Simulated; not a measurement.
**AlN (singlet): RKS PBE0, RPA-PBE over a scan of the distance Al1–N2, 6-31G**

Aim: run AlN (singlet) with these functionals over a scan of the distance Al1–N2, and hold them against the top wave-function level at the same points.

The runs use an electronic-structure code, Gaussian basis; 6-31G, all electrons in the functionals, frozen cores in the correlation of double hybrids and RPA.

The runs, in order: RKS PBE0, RPA-PBE, at 1.320 Å; 1.478 Å; 1.668 Å; 1.806 Å; 2.063 Å; 2.288 Å; 2.710 Å; 3.015 Å; 3.703 Å; 4.546 Å; 5.583 Å.

22 further runs of the same task are left out: 3 for a known fault of the program, 15 that didn't finish, 4 set aside as unsound or not needed.

### Step 1. What is computed

The geometry derives from a PBE0/def2-TZVP stationary point (not a proven minimum). One bond is set to the value named and the two fragments are kept rigid.

2 atoms, charge 0, spin multiplicity 1.

Atoms are counted from 1 here; the program's logs count them from 0.

Bond lengths: Al1–N2 1.668 Å.

As a file:

```xyz
2
charge 0, multiplicity 1
Al    0.00000    0.00000    0.00000
N     0.00000    0.00000    1.66809
```

No dispersion term is added.

The geometry shown and the zero of energy belong to the point 1.668 Å. The yardstick, FCI, and other wave-function levels (R restricted, U unrestricted, valence and pair active spaces) come from earlier runs.

### Step 2. RKS PBE0, 1.320 Å

Contents of in.yaml:

```yaml
crystal:
  periodic: [false, false, false]
  atoms:
    - {symbol: Al, position_ang: [0.000000, 0.000000, 0.000000]}
    - {symbol: N, position_ang: [0.000000, 0.000000, 1.320000]}
basis:
  gaussian: {orbitals: 6-31G}
hamiltonian: {xc: {name: PBE0}}
```

Started as:

```bash
dft run in.yaml --threads 1 --pin off --events-out ev --progress --plain --max-ram 2393MiB
```

Output:

```text
Functional definition: PBE0
  name "PBE0"
  cite "Adamo & Barone, J. Chem. Phys. 110, 6158 (1999) doi:10.1063/1.478522"
  cite "Perdew, Burke & Ernzerhof, Phys. Rev. Lett. 77, 3865 (1996) doi:10.1103/PhysRevLett.77.3865"
  parent pbe
  parameter a = 0.25
  parameter kappa = 0.804
  parameter beta = 0.06672455060314922
  exchange = (1 - a)*pbe_x(kappa = kappa, mu = beta*pi^2/3) + a*exact_x
  correlation = pbe_c(beta = beta)
275 factors; integrals over basis functions are off by at most 1.0e-4 eV
mean field evaluation 1: about -8045.2095 eV, gradient 9.2e1 eV
mean field evaluation 2: about -7933.7010 eV, gradient 1.4e2 eV
mean field evaluation 4: about -8070.6961 eV, gradient 7.9e0 eV
mean field evaluation 8: about -8070.9772 eV, gradient 1.2e-1 eV
mean field evaluation 16: about -8070.9828 eV, gradient 9.3e-7 eV
mean field -8070.98284916 eV, -296.6031489978 hartree, gradient 9.5e-7 eV, S^2 0.000000; 0 other end points of the search recorded, 0 dependent functions left out
reference -8070.98287401 eV, -296.6031499114 hartree; 10, 10 occupied and 12, 12 virtual orbitals, 275 factors
Total energy: -8070.98287401 eV, -296.6031499114 hartree
```

Wall time 0.33 s (1 thread of AMD EPYC 7B13, shared host).

### Step 3. RKS PBE0, 1.478 Å

Contents of in.yaml:

```yaml
crystal:
  periodic: [false, false, false]
  atoms:
    - {symbol: Al, position_ang: [0.000000, 0.000000, 0.000000]}
    - {symbol: N, position_ang: [0.000000, 0.000000, 1.478000]}
basis:
  gaussian: {orbitals: 6-31G}
hamiltonian: {xc: {name: PBE0}}
```

The command is unchanged.

Output:

```text
Functional definition: PBE0
  name "PBE0"
  cite "Adamo & Barone, J. Chem. Phys. 110, 6158 (1999) doi:10.1063/1.478522"
  cite "Perdew, Burke & Ernzerhof, Phys. Rev. Lett. 77, 3865 (1996) doi:10.1103/PhysRevLett.77.3865"
  parent pbe
  parameter a = 0.25
  parameter kappa = 0.804
  parameter beta = 0.06672455060314922
  exchange = (1 - a)*pbe_x(kappa = kappa, mu = beta*pi^2/3) + a*exact_x
  correlation = pbe_c(beta = beta)
273 factors; integrals over basis functions are off by at most 1.0e-4 eV
mean field evaluation 1: about -8050.4858 eV, gradient 8.8e1 eV
mean field evaluation 2: about -7934.6405 eV, gradient 1.4e2 eV
mean field evaluation 4: about -8074.1238 eV, gradient 6.1e0 eV
mean field evaluation 8: about -8074.2822 eV, gradient 2.1e-1 eV
mean field evaluation 16: about -8074.2823 eV, gradient 6.2e-6 eV
mean field -8074.28234127 eV, -296.7244030965 hartree, gradient 6.2e-6 eV, S^2 0.000000; 0 other end points of the search recorded, 0 dependent functions left out
reference -8074.28236465 eV, -296.7244039557 hartree; 10, 10 occupied and 12, 12 virtual orbitals, 273 factors
Total energy: -8074.28236465 eV, -296.7244039557 hartree
```

Run time: 0.33 s. Hardware: 1 thread of AMD EPYC 7B13, shared host.

### Step 4. RKS PBE0, 1.668 Å

Contents of in.yaml:

```yaml
crystal:
  periodic: [false, false, false]
  atoms:
    - {symbol: Al, position_ang: [0.000000, 0.000000, 0.000000]}
    - {symbol: N, position_ang: [0.000000, 0.000000, 1.668087]}
basis:
  gaussian: {orbitals: 6-31G}
hamiltonian: {xc: {name: PBE0}}
```

Same command.

Output:

```text
Functional definition: PBE0
  name "PBE0"
  cite "Adamo & Barone, J. Chem. Phys. 110, 6158 (1999) doi:10.1063/1.478522"
  cite "Perdew, Burke & Ernzerhof, Phys. Rev. Lett. 77, 3865 (1996) doi:10.1103/PhysRevLett.77.3865"
  parent pbe
  parameter a = 0.25
  parameter kappa = 0.804
  parameter beta = 0.06672455060314922
  exchange = (1 - a)*pbe_x(kappa = kappa, mu = beta*pi^2/3) + a*exact_x
  correlation = pbe_c(beta = beta)
271 factors; integrals over basis functions are off by at most 1.1e-4 eV
mean field evaluation 1: about -8052.9744 eV, gradient 8.4e1 eV
mean field evaluation 2: about -7928.7249 eV, gradient 1.4e2 eV
mean field evaluation 4: about -8075.2200 eV, gradient 1.0e1 eV
mean field evaluation 8: about -8075.4861 eV, gradient 1.4e0 eV
mean field evaluation 16: about -8075.4936 eV, gradient 5.3e-6 eV
mean field -8075.49363301 eV, -296.7689172471 hartree, gradient 5.3e-6 eV, S^2 0.000000; 1 other end points of the search recorded, 0 dependent functions left out
reference -8075.49365549 eV, -296.7689180731 hartree; 10, 10 occupied and 12, 12 virtual orbitals, 271 factors
Total energy: -8075.49365549 eV, -296.7689180731 hartree
```

It took 0.33 s on 1 thread of AMD EPYC 7B13, shared host.

### Step 5. RKS PBE0, 1.806 Å

Contents of in.yaml:

```yaml
crystal:
  periodic: [false, false, false]
  atoms:
    - {symbol: Al, position_ang: [0.000000, 0.000000, 0.000000]}
    - {symbol: N, position_ang: [0.000000, 0.000000, 1.806000]}
basis:
  gaussian: {orbitals: 6-31G}
hamiltonian: {xc: {name: PBE0}}
```

Launched as before.

Output:

```text
Functional definition: PBE0
  name "PBE0"
  cite "Adamo & Barone, J. Chem. Phys. 110, 6158 (1999) doi:10.1063/1.478522"
  cite "Perdew, Burke & Ernzerhof, Phys. Rev. Lett. 77, 3865 (1996) doi:10.1103/PhysRevLett.77.3865"
  parent pbe
  parameter a = 0.25
  parameter kappa = 0.804
  parameter beta = 0.06672455060314922
  exchange = (1 - a)*pbe_x(kappa = kappa, mu = beta*pi^2/3) + a*exact_x
  correlation = pbe_c(beta = beta)
270 factors; integrals over basis functions are off by at most 1.1e-4 eV
mean field evaluation 1: about -8053.3985 eV, gradient 8.3e1 eV
mean field evaluation 2: about -7921.2098 eV, gradient 1.4e2 eV
mean field evaluation 4: about -8075.0479 eV, gradient 1.3e1 eV
mean field evaluation 8: about -8075.4689 eV, gradient 4.1e-1 eV
mean field evaluation 16: about -8075.4701 eV, gradient 1.0e-5 eV
mean field -8075.47011071 eV, -296.7680528184 hartree, gradient 1.0e-5 eV, S^2 0.000000; 1 other end points of the search recorded, 0 dependent functions left out
reference -8075.47013286 eV, -296.7680536325 hartree; 10, 10 occupied and 12, 12 virtual orbitals, 270 factors
Total energy: -8075.47013286 eV, -296.7680536325 hartree
```

Run time: 0.36 s. Hardware: 1 thread of AMD EPYC 7B13, shared host.

From 1.668 Å: +2.3 kJ/mol.

### Step 6. RKS PBE0, 2.063 Å

Contents of in.yaml:

```yaml
crystal:
  periodic: [false, false, false]
  atoms:
    - {symbol: Al, position_ang: [0.000000, 0.000000, 0.000000]}
    - {symbol: N, position_ang: [0.000000, 0.000000, 2.063000]}
basis:
  gaussian: {orbitals: 6-31G}
hamiltonian: {xc: {name: PBE0}}
```

Same command.

Output, shortened:

```text
Functional definition: PBE0
  name "PBE0"
  cite "Adamo & Barone, J. Chem. Phys. 110, 6158 (1999) doi:10.1063/1.478522"
  cite "Perdew, Burke & Ernzerhof, Phys. Rev. Lett. 77, 3865 (1996) doi:10.1103/PhysRevLett.77.3865"
  parent pbe
[...]
270 factors; integrals over basis functions are off by at most 1.1e-4 eV
[...]
mean field -8074.99256620 eV, -296.7505033813 hartree, gradient 1.0e-5 eV, S^2 0.000000; 5 other end points of the search recorded, 0 dependent functions left out
reference -8074.99258720 eV, -296.7505041531 hartree; 10, 10 occupied and 12, 12 virtual orbitals, 270 factors
Total energy: -8074.99258720 eV, -296.7505041531 hartree
```

Wall time 0.72 s (1 thread of AMD EPYC 7B13, shared host).

From 1.668 Å: +48.3 kJ/mol.

### Step 7. RKS PBE0, 2.288 Å

Contents of in.yaml:

```yaml
crystal:
  periodic: [false, false, false]
  atoms:
    - {symbol: Al, position_ang: [0.000000, 0.000000, 0.000000]}
    - {symbol: N, position_ang: [0.000000, 0.000000, 2.288000]}
basis:
  gaussian: {orbitals: 6-31G}
hamiltonian: {xc: {name: PBE0}}
```

Same command.

Output, shortened:

```text
Functional definition: PBE0
  name "PBE0"
  cite "Adamo & Barone, J. Chem. Phys. 110, 6158 (1999) doi:10.1063/1.478522"
  cite "Perdew, Burke & Ernzerhof, Phys. Rev. Lett. 77, 3865 (1996) doi:10.1103/PhysRevLett.77.3865"
  parent pbe
[...]
270 factors; integrals over basis functions are off by at most 1.5e-4 eV
[...]
mean field -8074.65812745 eV, -296.7382129838 hartree, gradient 1.5e-5 eV, S^2 0.000000; 5 other end points of the search recorded, 0 dependent functions left out
reference -8074.65814839 eV, -296.7382137536 hartree; 10, 10 occupied and 12, 12 virtual orbitals, 270 factors
Total energy: -8074.65814839 eV, -296.7382137536 hartree
```

Run time: 0.75 s. Hardware: 1 thread of AMD EPYC 7B13, shared host.

From 1.668 Å: +80.6 kJ/mol.

### Step 8. RKS PBE0, 2.710 Å

Contents of in.yaml:

```yaml
crystal:
  periodic: [false, false, false]
  atoms:
    - {symbol: Al, position_ang: [0.000000, 0.000000, 0.000000]}
    - {symbol: N, position_ang: [0.000000, 0.000000, 2.710000]}
basis:
  gaussian: {orbitals: 6-31G}
hamiltonian: {xc: {name: PBE0}}
```

Same command.

Output, shortened:

```text
Functional definition: PBE0
  name "PBE0"
  cite "Adamo & Barone, J. Chem. Phys. 110, 6158 (1999) doi:10.1063/1.478522"
  cite "Perdew, Burke & Ernzerhof, Phys. Rev. Lett. 77, 3865 (1996) doi:10.1103/PhysRevLett.77.3865"
  parent pbe
[...]
270 factors; integrals over basis functions are off by at most 1.6e-4 eV
[...]
mean field -8073.71652670 eV, -296.7036097945 hartree, gradient 2.2e-5 eV, S^2 0.000000; 5 other end points of the search recorded, 0 dependent functions left out
reference -8073.71654791 eV, -296.7036105741 hartree; 10, 10 occupied and 12, 12 virtual orbitals, 270 factors
Total energy: -8073.71654791 eV, -296.7036105741 hartree
```

It took 0.69 s on 1 thread of AMD EPYC 7B13, shared host.

From 1.668 Å: +171.5 kJ/mol.

### Step 9. RKS PBE0, 3.015 Å

Contents of in.yaml:

```yaml
crystal:
  periodic: [false, false, false]
  atoms:
    - {symbol: Al, position_ang: [0.000000, 0.000000, 0.000000]}
    - {symbol: N, position_ang: [0.000000, 0.000000, 3.015000]}
basis:
  gaussian: {orbitals: 6-31G}
hamiltonian: {xc: {name: PBE0}}
```

Launched as before.

Output, shortened:

```text
Functional definition: PBE0
  name "PBE0"
  cite "Adamo & Barone, J. Chem. Phys. 110, 6158 (1999) doi:10.1063/1.478522"
  cite "Perdew, Burke & Ernzerhof, Phys. Rev. Lett. 77, 3865 (1996) doi:10.1103/PhysRevLett.77.3865"
  parent pbe
[...]
270 factors; integrals over basis functions are off by at most 2.0e-4 eV
[...]
mean field -8073.05927333 eV, -296.6794561787 hartree, gradient 1.7e-5 eV, S^2 0.000000; 4 other end points of the search recorded, 0 dependent functions left out
reference -8073.05929453 eV, -296.6794569579 hartree; 10, 10 occupied and 12, 12 virtual orbitals, 270 factors
Total energy: -8073.05929453 eV, -296.6794569579 hartree
```

Run time: 0.78 s. Hardware: 1 thread of AMD EPYC 7B13, shared host.

From 1.668 Å: +234.9 kJ/mol.

### Step 10. RKS PBE0, 3.703 Å

Contents of in.yaml:

```yaml
crystal:
  periodic: [false, false, false]
  atoms:
    - {symbol: Al, position_ang: [0.000000, 0.000000, 0.000000]}
    - {symbol: N, position_ang: [0.000000, 0.000000, 3.703000]}
basis:
  gaussian: {orbitals: 6-31G}
hamiltonian: {xc: {name: PBE0}}
```

Same command.

Output:

```text
Functional definition: PBE0
  name "PBE0"
  cite "Adamo & Barone, J. Chem. Phys. 110, 6158 (1999) doi:10.1063/1.478522"
  cite "Perdew, Burke & Ernzerhof, Phys. Rev. Lett. 77, 3865 (1996) doi:10.1103/PhysRevLett.77.3865"
  parent pbe
  parameter a = 0.25
  parameter kappa = 0.804
  parameter beta = 0.06672455060314922
  exchange = (1 - a)*pbe_x(kappa = kappa, mu = beta*pi^2/3) + a*exact_x
  correlation = pbe_c(beta = beta)
270 factors; integrals over basis functions are off by at most 2.1e-4 eV
mean field evaluation 1: about -8066.9782 eV, gradient 3.2e1 eV
mean field evaluation 2: about -7971.6787 eV, gradient 8.2e1 eV
mean field evaluation 4: about -7980.2678 eV, gradient 6.6e1 eV
mean field evaluation 8: about -8068.5040 eV, gradient 2.2e1 eV
mean field evaluation 16: about -8071.9340 eV, gradient 1.6e-5 eV
mean field -8071.93397986 eV, -296.6381024063 hartree, gradient 1.6e-5 eV, S^2 0.000000; 3 other end points of the search recorded, 0 dependent functions left out
reference -8071.93400016 eV, -296.6381031526 hartree; 10, 10 occupied and 12, 12 virtual orbitals, 270 factors
Total energy: -8071.93400016 eV, -296.6381031526 hartree
```

It took 0.42 s on 1 thread of AMD EPYC 7B13, shared host.

From 1.668 Å: +343.5 kJ/mol.

### Step 11. RKS PBE0, 4.546 Å

Contents of in.yaml:

```yaml
crystal:
  periodic: [false, false, false]
  atoms:
    - {symbol: Al, position_ang: [0.000000, 0.000000, 0.000000]}
    - {symbol: N, position_ang: [0.000000, 0.000000, 4.546000]}
basis:
  gaussian: {orbitals: 6-31G}
hamiltonian: {xc: {name: PBE0}}
```

Launched as before.

Output, shortened:

```text
Functional definition: PBE0
  name "PBE0"
  cite "Adamo & Barone, J. Chem. Phys. 110, 6158 (1999) doi:10.1063/1.478522"
  cite "Perdew, Burke & Ernzerhof, Phys. Rev. Lett. 77, 3865 (1996) doi:10.1103/PhysRevLett.77.3865"
  parent pbe
[...]
270 factors; integrals over basis functions are off by at most 3.2e-4 eV
[...]
mean field -8071.11953174 eV, -296.6081719902 hartree, gradient 1.7e-5 eV, S^2 0.000000; 3 other end points of the search recorded, 0 dependent functions left out
reference -8071.11955468 eV, -296.6081728330 hartree; 10, 10 occupied and 12, 12 virtual orbitals, 270 factors
Total energy: -8071.11955468 eV, -296.6081728330 hartree
```

Wall time 0.48 s (1 thread of AMD EPYC 7B13, shared host).

From 1.668 Å: +422.0 kJ/mol.

### Step 12. RKS PBE0, 5.583 Å

Contents of in.yaml:

```yaml
crystal:
  periodic: [false, false, false]
  atoms:
    - {symbol: Al, position_ang: [0.000000, 0.000000, 0.000000]}
    - {symbol: N, position_ang: [0.000000, 0.000000, 5.583000]}
basis:
  gaussian: {orbitals: 6-31G}
hamiltonian: {xc: {name: PBE0}}
```

Launched as before.

Output, shortened:

```text
Functional definition: PBE0
  name "PBE0"
  cite "Adamo & Barone, J. Chem. Phys. 110, 6158 (1999) doi:10.1063/1.478522"
  cite "Perdew, Burke & Ernzerhof, Phys. Rev. Lett. 77, 3865 (1996) doi:10.1103/PhysRevLett.77.3865"
  parent pbe
[...]
270 factors; integrals over basis functions are off by at most 1.7e-4 eV
[...]
mean field -8070.61390501 eV, -296.5895905504 hartree, gradient 4.6e-6 eV, S^2 0.000000; 5 other end points of the search recorded, 0 dependent functions left out
reference -8070.61392815 eV, -296.5895914009 hartree; 10, 10 occupied and 12, 12 virtual orbitals, 270 factors
Total energy: -8070.61392815 eV, -296.5895914009 hartree
```

Run time: 0.76 s. Hardware: 1 thread of AMD EPYC 7B13, shared host.

From 1.668 Å: +470.8 kJ/mol.

### Step 13. RPA-PBE, 1.320 Å

Contents of in.yaml:

```yaml
crystal:
  periodic: [false, false, false]
  atoms:
    - {symbol: Al, position_ang: [0.000000, 0.000000, 0.000000]}
    - {symbol: N, position_ang: [0.000000, 0.000000, 1.320000]}
basis:
  gaussian: {orbitals: 6-31G}
magnetization: {spin_polarized: true, initial_magnetization: 0}
hamiltonian: {xc: {name: PBE}}
correlation: {method: rpa, electrons: outside_noble_gas}
```

The command is unchanged.

Output, shortened:

```text
Functional definition: PBE
  name "PBE"
  cite "Perdew, Burke & Ernzerhof, Phys. Rev. Lett. 77, 3865 (1996) doi:10.1103/PhysRevLett.77.3865"
  parent pbe
[...]
275 factors; integrals over basis functions are off by at most 1.0e-4 eV
[...]
mean field -8070.96463591 eV, -296.6024796733 hartree, gradient 1.9e-6 eV, S^2 0.386802; 9 other end points of the search recorded, 0 dependent functions left out
6 core orbitals not correlated: weight in the atoms' cores, before any rotation towards them, 0.998 or more for the frozen orbitals, at most 0.001 for the correlated occupied ones
reference -8053.27952564 eV, -295.9525638583 hartree; 4, 4 occupied and 12, 12 virtual orbitals, 275 factors
Total energy: -8059.97383209 eV, -296.1985750830 hartree
```

Run time: 1.9 s. Hardware: 1 thread of AMD EPYC 7B13, shared host.

From the report: ⟨S²⟩ of the determinant 0.387 (pure singlet: 0.00).

### Step 14. RPA-PBE, 1.478 Å

in.yaml: that of step 13 with these lines changed.

```diff
@@ -4,3 +4,3 @@
     - {symbol: Al, position_ang: [0.000000, 0.000000, 0.000000]}
-    - {symbol: N, position_ang: [0.000000, 0.000000, 1.320000]}
+    - {symbol: N, position_ang: [0.000000, 0.000000, 1.478000]}
 basis:
```

Launched as before.

Output, shortened:

```text
Functional definition: PBE
  name "PBE"
  cite "Perdew, Burke & Ernzerhof, Phys. Rev. Lett. 77, 3865 (1996) doi:10.1103/PhysRevLett.77.3865"
  parent pbe
[...]
273 factors; integrals over basis functions are off by at most 1.0e-4 eV
[...]
mean field -8074.35132884 eV, -296.7269383429 hartree, gradient 1.0e-6 eV, S^2 0.444356; 18 other end points of the search recorded, 0 dependent functions left out
6 core orbitals not correlated: weight in the atoms' cores, before any rotation towards them, 0.999 or more for the frozen orbitals, at most 0.000 for the correlated occupied ones
reference -8056.00625378 eV, -296.0527692693 hartree; 4, 4 occupied and 12, 12 virtual orbitals, 273 factors
Total energy: -8063.56677617 eV, -296.3306133424 hartree
```

It took 3.4 s on 1 thread of AMD EPYC 7B13, shared host.

From the report: ⟨S²⟩ of the determinant 0.444 (pure singlet: 0.00).

### Step 15. RPA-PBE, 1.668 Å

in.yaml: that of step 14 with these lines changed.

```diff
@@ -4,3 +4,3 @@
     - {symbol: Al, position_ang: [0.000000, 0.000000, 0.000000]}
-    - {symbol: N, position_ang: [0.000000, 0.000000, 1.478000]}
+    - {symbol: N, position_ang: [0.000000, 0.000000, 1.668087]}
 basis:
```

The command is unchanged.

Output, shortened:

```text
Functional definition: PBE
  name "PBE"
  cite "Perdew, Burke & Ernzerhof, Phys. Rev. Lett. 77, 3865 (1996) doi:10.1103/PhysRevLett.77.3865"
  parent pbe
[...]
271 factors; integrals over basis functions are off by at most 1.1e-4 eV
[...]
mean field -8075.89467902 eV, -296.7836554159 hartree, gradient 2.4e-6 eV, S^2 0.810928; 25 other end points of the search recorded, 0 dependent functions left out
6 core orbitals not correlated: weight in the atoms' cores, before any rotation towards them, 1.000 or more for the frozen orbitals, at most 0.000 for the correlated occupied ones
reference -8058.04917055 eV, -296.1278450758 hartree; 4, 4 occupied and 12, 12 virtual orbitals, 271 factors
Total energy: -8065.14016481 eV, -296.3884343084 hartree
```

Run time: 4.7 s. Hardware: 1 thread of AMD EPYC 7B13, shared host.

From the report: ⟨S²⟩ of the determinant 0.811 (pure singlet: 0.00). The determinant is far from a pure spin state, so its energy mixes those of several spin states (harmless only where they are near-degenerate, as at dissociation).

### Step 16. RPA-PBE, 1.806 Å

in.yaml: that of step 15 with these lines changed.

```diff
@@ -4,3 +4,3 @@
     - {symbol: Al, position_ang: [0.000000, 0.000000, 0.000000]}
-    - {symbol: N, position_ang: [0.000000, 0.000000, 1.668087]}
+    - {symbol: N, position_ang: [0.000000, 0.000000, 1.806000]}
 basis:
```

The command is unchanged.

Output, shortened:

```text
Functional definition: PBE
  name "PBE"
  cite "Perdew, Burke & Ernzerhof, Phys. Rev. Lett. 77, 3865 (1996) doi:10.1103/PhysRevLett.77.3865"
  parent pbe
[...]
270 factors; integrals over basis functions are off by at most 1.1e-4 eV
[...]
mean field -8076.16550314 eV, -296.7936080190 hartree, gradient 1.4e-6 eV, S^2 1.010968; 19 other end points of the search recorded, 0 dependent functions left out
6 core orbitals not correlated: weight in the atoms' cores, before any rotation towards them, 1.000 or more for the frozen orbitals, at most 0.000 for the correlated occupied ones
reference -8059.07956879 eV, -296.1657115126 hartree; 4, 4 occupied and 12, 12 virtual orbitals, 270 factors
Total energy: -8065.43778634 eV, -296.3993716977 hartree
```

Run time: 6 s. Hardware: 1 thread of AMD EPYC 7B13, shared host.

From the report: ⟨S²⟩ of the determinant 1.011 (pure singlet: 0.00). The determinant is far from a pure spin state, so its energy mixes those of several spin states (harmless only where they are near-degenerate, as at dissociation).

From 1.668 Å: -28.7 kJ/mol.

### Step 17. RPA-PBE, 2.063 Å

in.yaml: that of step 16 with these lines changed.

```diff
@@ -4,3 +4,3 @@
     - {symbol: Al, position_ang: [0.000000, 0.000000, 0.000000]}
-    - {symbol: N, position_ang: [0.000000, 0.000000, 1.806000]}
+    - {symbol: N, position_ang: [0.000000, 0.000000, 2.063000]}
 basis:
```

The command is unchanged.

Output, shortened:

```text
Functional definition: PBE
  name "PBE"
  cite "Perdew, Burke & Ernzerhof, Phys. Rev. Lett. 77, 3865 (1996) doi:10.1103/PhysRevLett.77.3865"
  parent pbe
[...]
270 factors; integrals over basis functions are off by at most 1.1e-4 eV
[...]
mean field -8075.90073780 eV, -296.7838780719 hartree, gradient 2.9e-6 eV, S^2 1.015145; 21 other end points of the search recorded, 0 dependent functions left out
6 core orbitals not correlated: weight in the atoms' cores, before any rotation towards them, 1.000 or more for the frozen orbitals, at most 0.000 for the correlated occupied ones
reference -8058.82923471 eV, -296.1565119048 hartree; 4, 4 occupied and 12, 12 virtual orbitals, 270 factors
Total energy: -8065.33248386 eV, -296.3955019032 hartree
```

It took 6 s on 1 thread of AMD EPYC 7B13, shared host.

From the report: ⟨S²⟩ of the determinant 1.015 (pure singlet: 0.00). The determinant is far from a pure spin state, so its energy mixes those of several spin states (harmless only where they are near-degenerate, as at dissociation).

From 1.668 Å: -18.6 kJ/mol.

(Continued in part 2 of 2.)
